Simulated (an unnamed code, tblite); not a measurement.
Ladder of methods for the lattice parameter c of tetradymite Bi2Te3

Reference value: 30.497 Å (measured, temperature not stated, no zero-point or thermal correction; as tabulated in Luo et al. (2012), arXiv:1308.1523).

**Question.** Put these levels in order of the lattice parameter c that they give for tetradymite Bi2Te3, smallest first: GFN1-xTB (tblite), LDA (unnamed code), PBE (unnamed code), PBE0 (unnamed code), r²SCAN (unnamed code).

**Answer.** GFN1-xTB (28.995 Å), LDA (29.881 Å), PBE (32.058 Å), r²SCAN (32.307 Å), PBE0 (32.544 Å)

Differences against the reference: GFN1-xTB -4.93 %, LDA -2.02 %, PBE +5.12 %, r²SCAN +5.94 %, PBE0 +6.71 %.

The measured value isn't corrected to a static lattice, so vibrations enter the comparison. A static lattice is as a rule a little smaller than the measured one.  Density-functional levels without +SOC have no spin–orbit coupling. LDA, r²SCAN, PBE0, PBE: the cell comes from a level without a dispersion term, which matters for the spacing of layers, chains or molecules. GFN1-xTB: the method was fitted mainly to molecules. GFN1-xTB: this level closes the gap of the solid. GFN1-xTB: the run uses a supercell at the zone centre in place of a k mesh. Cutoffs and k meshes differ between the levels. The unnamed code's density-functional and Hartree–Fock values are scalar-relativistic unless marked +SOC, with PAW data made under PBE.

Differences are worked out from the printed values.
